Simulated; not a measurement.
# SiH2O (triplet): correlated methods under varied settings at a displaced geometry (v1)

Aim: run SiH2O (triplet) at one geometry under a spread of methods and options, and see what each costs and gives.

Method: the settings change from run to run; program: unnamed code, Gaussian basis.

30 further runs of the same task are left out: 6 for a known fault of the program, 8 that didn't finish, 16 set aside as unsound or not needed.

## (1) What is computed

The geometry is a PBE0/def2-TZVP stationary point (not a proven minimum) with its atoms shifted at random (size 0.040 Å).

4 atoms, charge 0, spin multiplicity 3.

Atoms are counted from 1 here; the program's logs count them from 0.

Bond lengths: Si1–O2 1.688 Å, Si1–H3 1.485 Å, Si1–H4 1.476 Å. Angles: O2–Si1–H3 112.7°, O2–Si1–H4 113.0°, H3–Si1–H4 134.3°.

## (2) MRCISD+Q(2,5)/6-31G

File in.yaml:

```yaml
crystal:
  periodic: [false, false, false]
  atoms:
    - {symbol: Si, position_ang: [0.000475, 0.005088, 0.560563]}
    - {symbol: O, position_ang: [-0.000358, -0.011055, -1.127017]}
    - {symbol: H, position_ang: [0.047606, 1.380202, 1.120033]}
    - {symbol: H, position_ang: [-0.055171, -1.346505, 1.149835]}
basis:
  gaussian: {orbitals: 6-31G}
magnetization: {spin_polarized: false, initial_magnetization: 2}
hamiltonian: {pseudopotentials: {relativity: none}}
correlation: {method: fic_mrcisd_q, electrons: outside_noble_gas, active_space: {window: {electrons: 2, orbitals: 5}}}
```

Launch:

```
$ dft run in.yaml --threads 1 --pin off --events-out ev --progress --plain --max-ram 2393MiB
```

The log of the run, cut to the lines that bear on the results:

```text
Functional definition: HF
  name "HF"
  cite "Fock, Z. Phys. 61, 126 (1930) doi:10.1007/BF01340294"
  parent pbe
[...]
279 factors; integrals over basis functions are off by at most 2.0e-4 eV
[...]
mean field -9925.97612110 eV, -364.7728943822 hartree, gradient 2.7e-6 eV, S^2 2.000000; 6 other end points of the search recorded, 0 dependent functions left out
reference -9925.97612110 eV, -364.7728943822 hartree; 13, 11 occupied and 13, 15 virtual orbitals, 279 factors
state -9925.99358321 eV, -364.7735361030 hartree
contracted CI cycle   1: correlation 0.00000000 eV, 0.0000000000 hartree, residual 1.72e1 eV
contracted CI cycle   2: correlation -3.70890631 eV, -0.1362997930 hartree, residual 3.89e0 eV
contracted CI cycle   3: correlation -3.98080783 eV, -0.1462919896 hartree, residual 1.21e0 eV
contracted CI cycle   4: correlation -4.00938122 eV, -0.1473420422 hartree, residual 3.83e-1 eV
contracted CI cycle   5: correlation -4.01312708 eV, -0.1474797000 hartree, residual 1.65e-1 eV
contracted CI cycle   6: correlation -4.01390835 eV, -0.1475084111 hartree, residual 8.09e-2 eV
contracted CI cycle   7: correlation -4.01405527 eV, -0.1475138103 hartree, residual 3.24e-2 eV
contracted CI cycle   8: correlation -4.01407947 eV, -0.1475146996 hartree, residual 1.25e-2 eV
contracted CI cycle   9: correlation -4.01408336 eV, -0.1475148425 hartree, residual 5.44e-3 eV
contracted CI cycle  10: correlation -4.01408397 eV, -0.1475148650 hartree, residual 1.89e-3 eV
contracted CI cycle  11: correlation -4.01408404 eV, -0.1475148678 hartree, residual 6.34e-4 eV
state -9925.99358321 eV, -364.7735361030 hartree; corrected -9930.31682272 eV, -364.9324122246 hartree
WARN: 1 active orbitals are nearly empty or full. The corrections depend on them more than the energy does, and are more stable in an active space without them
Total energy: -9930.31682272 eV, -364.9324122246 hartree
```

It took 1.2 s on 1 thread of Arm Neoverse V1, shared host.

From the report: 25 determinants; active occupations 1.00, 1.00, 0.00, 0.00, 0.00. The report marks this result as in doubt.

## (3) CCSD(T) on ROHF/6-31G*

File in.yaml:

```yaml
crystal:
  periodic: [false, false, false]
  atoms:
    - {symbol: Si, position_ang: [0.000475, 0.005088, 0.560563]}
    - {symbol: O, position_ang: [-0.000358, -0.011055, -1.127017]}
    - {symbol: H, position_ang: [0.047606, 1.380202, 1.120033]}
    - {symbol: H, position_ang: [-0.055171, -1.346505, 1.149835]}
basis:
  gaussian: {orbitals: "6-31G*", fitting: {mean_field: def2-universal-jkfit}}
magnetization: {spin_polarized: false, initial_magnetization: 2}
correlation: {method: ccsd_t, electrons: all}
```

The command is unchanged.

The log of the run, cut to the lines that bear on the results:

```text
Functional definition: HF
  name "HF"
  cite "Fock, Z. Phys. 61, 126 (1930) doi:10.1007/BF01340294"
  parent pbe
[...]
241 factors; integrals over basis functions are off by at most 8.1e-2 eV
[...]
mean field -9927.67216400 eV, -364.8352228091 hartree, gradient 9.5e-7 eV, S^2 2.000000; 9 other end points of the search recorded, 0 dependent functions left out
[...]
determinant -9927.67216400 eV, -364.8352228091 hartree, with singles and doubles -9934.60349270 eV, -365.0899444408 hartree
determinant -9927.50307038 eV, -364.8290087332 hartree, with singles and doubles -9934.34464053 eV, -365.0804317988 hartree
determinant -9925.49252605 eV, -364.7551225920 hartree, with singles and doubles -9932.51481964 eV, -365.0131871213 hartree
determinant -9924.58697679 eV, -364.7218442702 hartree, with singles and doubles -9931.66149729 eV, -364.9818281035 hartree
determinant -9927.67216400 eV, -364.8352228091 hartree, with singles and doubles -9934.60450022 eV, -365.0899814662 hartree
determinant -9927.50307038 eV, -364.8290087332 hartree, with singles and doubles -9934.34568281 eV, -365.0804701019 hartree
reference -9927.67216400 eV, -364.8352228091 hartree; 13, 11 occupied and 25, 27 virtual orbitals, 241 factors
second order -6.00523471 eV of doubles, -0.12145986 eV of singles
cycle   1  -6.93233299 eV  change    3.2e-6 eV  update   4.3e-6
perturbative correction -0.14382760 eV, -0.0052855666 hartree
Total energy: -9934.74832458 eV, -365.0952669140 hartree
```

It took 6.5 s on 1 thread of Arm Neoverse V1, shared host.

From the report: correlation -7.0762 eV; T1 0.017; largest double amplitude 0.06.

## (4) HF/6-31G*

Changes to in.yaml since step 3:

```diff
@@ -8,4 +8,5 @@
 basis:
-  gaussian: {orbitals: "6-31G*", fitting: {mean_field: def2-universal-jkfit}}
+  gaussian: {orbitals: "6-31G*"}
 magnetization: {spin_polarized: false, initial_magnetization: 2}
-correlation: {method: ccsd_t, electrons: all}
+hamiltonian: {xc: hf, pseudopotentials: {relativity: scalar}}
+output: {orbitals: {seedname: orbitals}}
```

The command is unchanged.

The log of the run:

```text
Functional definition: HF
  name "HF"
  cite "Fock, Z. Phys. 61, 126 (1930) doi:10.1007/BF01340294"
  parent pbe
  exchange = exact_x
  correlation = 0
356 factors; integrals over basis functions are off by at most 1.4e-3 eV
mean field evaluation 1: about -9936.8879 eV, gradient 3.5e1 eV
mean field evaluation 2: about -9936.9144 eV, gradient 3.5e1 eV
mean field evaluation 4: about -9943.2220 eV, gradient 7.7e0 eV
mean field evaluation 8: about -9943.7878 eV, gradient 1.0e0 eV
mean field evaluation 16: about -9943.8038 eV, gradient 3.8e-6 eV
mean field evaluation 32: about -9943.7528 eV, gradient 1.7e-1 eV
mean field evaluation 64: about -9943.6308 eV, gradient 9.9e-1 eV
mean field evaluation 96: about -9940.1227 eV, gradient 3.3e0 eV
mean field evaluation 128: about -9929.6330 eV, gradient 4.3e1 eV
mean field -9943.80382685 eV, -365.4280504846 hartree, gradient 3.8e-6 eV, S^2 2.000000; 2 other end points of the search recorded, 0 dependent functions left out
reference -9943.80382685 eV, -365.4280504846 hartree; 13, 11 occupied and 25, 27 virtual orbitals, 356 factors
Total energy: -9943.80382685 eV, -365.4280504846 hartree
Relativity: scalar
```

It took 0.45 s on 1 thread of Arm Neoverse V1, shared host.

## (5) BCCD on ROHF/def2-mTZVP

Changes to in.yaml since step 4:

```diff
@@ -8,5 +8,5 @@
 basis:
-  gaussian: {orbitals: "6-31G*"}
+  gaussian: {orbitals: def2-mTZVP}
 magnetization: {spin_polarized: false, initial_magnetization: 2}
-hamiltonian: {xc: hf, pseudopotentials: {relativity: scalar}}
-output: {orbitals: {seedname: orbitals}}
+correlation: {method: bccd, electrons: outside_noble_gas}
+output: {forces: true}
```

The command is unchanged.

The log of the run, cut to the lines that bear on the results:

```text
Functional definition: HF
  name "HF"
  cite "Fock, Z. Phys. 61, 126 (1930) doi:10.1007/BF01340294"
  parent pbe
[...]
465 factors; integrals over basis functions are off by at most 1.1e-3 eV
[...]
mean field -9929.10269664 eV, -364.8877939141 hartree, gradient 2.8e-6 eV, S^2 2.000000; 10 other end points of the search recorded, 0 dependent functions left out
[...]
determinant -9929.10269664 eV, -364.8877939141 hartree, with singles and doubles -9936.22317463 eV, -365.1494666538 hartree
determinant -9928.90291948 eV, -364.8804522387 hartree, with singles and doubles -9935.92554024 eV, -365.1385287915 hartree
determinant -9926.92814602 eV, -364.8078806526 hartree, with singles and doubles -9934.16918064 eV, -365.0739837668 hartree
determinant -9926.21968002 eV, -364.7818450076 hartree, with singles and doubles -9933.50698152 eV, -365.0496483981 hartree
[...]
6 core orbitals not correlated: weight in the atoms' cores, before any rotation towards them, 1.000 or more for the frozen orbitals, at most 0.000 for the correlated occupied ones
reference -9929.10269664 eV, -364.8877939141 hartree; 7, 5 occupied and 39, 41 virtual orbitals, 465 factors
second order -6.20715441 eV of doubles, -0.12720686 eV of singles
cycle   1  -7.10909725 eV  change    1.8e-2 eV  update   8.8e-3
[...]
cycle   6  -7.10801255 eV  change   -3.3e-8 eV  update   7.5e-8
[...]
Total energy: -9936.21070920 eV, -365.1490085575 hartree
Atom 0 at     0.000475     0.005088     0.560563 Å, force     0.062464     0.167417     0.222700 eV/Å
Atom 1 at    -0.000358    -0.011055    -1.127017 Å, force    -0.014478    -0.006441    -0.248419 eV/Å
Atom 2 at     0.047606     1.380202     1.120033 Å, force    -0.032790    -0.323803    -0.015986 eV/Å
Atom 3 at    -0.055171    -1.346505     1.149835 Å, force    -0.015196     0.162827     0.041704 eV/Å
Dipole moment:    -0.004074     0.001992     0.360512 e Å
```

Wall time 15 s (1 thread of Arm Neoverse V1, shared host); peak memory 0.26 GiB.

From the report: correlation -7.1080 eV; largest double amplitude 0.05.

## (6) BCCD on UHF/def2-mTZVP

Changes to in.yaml since step 5:

```diff
@@ -9,4 +9,4 @@
   gaussian: {orbitals: def2-mTZVP}
-magnetization: {spin_polarized: false, initial_magnetization: 2}
-correlation: {method: bccd, electrons: outside_noble_gas}
+magnetization: {spin_polarized: true, initial_magnetization: 2}
+correlation: {method: bccd, electrons: outside_noble_gas, diis_vectors: 12}
 output: {forces: true}
```

Launched as before.

The log of the run, cut to the lines that bear on the results:

```text
Functional definition: HF
  name "HF"
  cite "Fock, Z. Phys. 61, 126 (1930) doi:10.1007/BF01340294"
  parent pbe
[...]
465 factors; integrals over basis functions are off by at most 1.1e-3 eV
[...]
mean field -9929.32154366 eV, -364.8958363936 hartree, gradient 1.8e-6 eV, S^2 2.026461; 10 other end points of the search recorded, 0 dependent functions left out
determinant -9929.32154366 eV, -364.8958363936 hartree, with singles and doubles -9936.22440377 eV, -365.1495118238 hartree
determinant -9929.12932442 eV, -364.8887724669 hartree, with singles and doubles -9935.92843454 eV, -365.1386351551 hartree
determinant -9927.14841386 eV, -364.8159753463 hartree, with singles and doubles -9934.16925992 eV, -365.0739866804 hartree
determinant -9926.44645959 eV, -364.7901790029 hartree, with singles and doubles -9933.55654981 eV, -365.0514699989 hartree
[...]
6 core orbitals not correlated: weight in the atoms' cores, before any rotation towards them, 1.000 or more for the frozen orbitals, at most 0.000 for the correlated occupied ones
reference -9929.32154366 eV, -364.8958363936 hartree; 7, 5 occupied and 39, 41 virtual orbitals, 465 factors
second order -6.10479090 eV of doubles, -0.00000000 eV of singles
cycle   1  -6.89034887 eV  change    2.1e-2 eV  update   8.3e-3
[...]
cycle  17  -6.89025371 eV  change   -3.7e-8 eV  update   7.9e-8
[...]
Total energy: -9936.21179737 eV, -365.1490485471 hartree
Atom 0 at     0.000475     0.005088     0.560563 Å, force     0.062603     0.167417     0.223100 eV/Å
Atom 1 at    -0.000358    -0.011055    -1.127017 Å, force    -0.014513    -0.006443    -0.248759 eV/Å
Atom 2 at     0.047606     1.380202     1.120033 Å, force    -0.032842    -0.323826    -0.016015 eV/Å
Atom 3 at    -0.055171    -1.346505     1.149835 Å, force    -0.015248     0.162853     0.041674 eV/Å
Dipole moment:    -0.004082     0.001992     0.360510 e Å
```

Run time: 13 s. Hardware: 1 thread of Arm Neoverse V1, shared host.

From the report: ⟨S²⟩ of the determinant 2.026 (pure triplet: 2.00); correlation -6.8903 eV; largest double amplitude 0.05.

## (7) All runs side by side

 † marks a result that the program doubts.

```csv
level,correlated,functions,energy (eV),time
"MRCISD+Q(2,5)/6-31G †",outside noble gas,26,-9930.3168,1.2 s
CCSD(T) on ROHF/6-31G*,all,38,-9934.7483,6.5 s
HF/6-31G* (relativity set),,38,-9943.8038,0.45 s
BCCD on ROHF/def2-mTZVP,outside noble gas,52,-9936.2107,15 s
BCCD on UHF/def2-mTZVP,outside noble gas,52,-9936.2118,13 s
```

## (8) Outcome

| quantity | value |
| --- | --- |
| runs | 5 |
| quickest | HF/6-31G* (relativity set), 0.45 s |
| slowest | BCCD on ROHF/def2-mTZVP, 15 s |

**Reading.** Total energies in different bases, with other cores or another treatment of relativity can't be set against each other. BCCD on ROHF/def2-mTZVP took 32 times as long as HF/6-31G* (relativity set); the jobs differ in more than the method.
